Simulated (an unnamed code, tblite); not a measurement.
Bulk modulus B0 of α-phase B: levels of theory against measurement

Reference value: 224 ± 7 GPa (measured, room temperature, no zero-point or thermal correction; as tabulated in Cherednichenko and Solozhenko (2017), arXiv:1709.01104).

Question: What do GFN1-xTB, LDA, BLYP, PBEsol, PBEsol-D3(BJ), rVV10, r²SCAN, r²SCAN-D4, r²SCAN+rVV10 give, and how far is each from the reference?

Answer: 
```
level (code)            value (GPa)  cell (Å³/atom)  difference (%)
----------------------  -----------  --------------  --------------
GFN1-xTB (tblite)               218            7.70            -2.7
LDA (unnamed code)                    226            6.99            +0.9
BLYP (unnamed code)                   193            7.39           -13.8
PBEsol (unnamed code)                 218            7.15            -2.7
PBEsol-D3(BJ) (unnamed code)          224            7.03             0.0
rVV10 (unnamed code)                  207            7.26            -7.6
r²SCAN (unnamed code)                 214            7.22            -4.5
r²SCAN-D4 (unnamed code)              218            7.16            -2.7
r²SCAN+rVV10 (unnamed code)           216            7.21            -3.6
```

The reference is not for a static lattice or low temperature, so close values are not ranked against it. Within the reference's own bar: GFN1-xTB, LDA, PBEsol, PBEsol-D3(BJ), r²SCAN-D4.

The reference isn't brought to a static lattice, while the calculations are for one, so the differences are not the levels' errors alone. A static lattice is as a rule stiffer than a warm one, by over a tenth in soft solids.  GFN1-xTB: the method was fitted mainly to molecules. GFN1-xTB: the run uses a supercell at the zone centre in place of a k mesh. Each level is taken at its own relaxed cell. Cutoffs differ between the levels. The unnamed code's density-functional and Hartree–Fock values are scalar-relativistic unless marked +SOC, with PAW data made under PBE.

Differences are worked out from the printed values.

The unnamed code is a first-principles code.
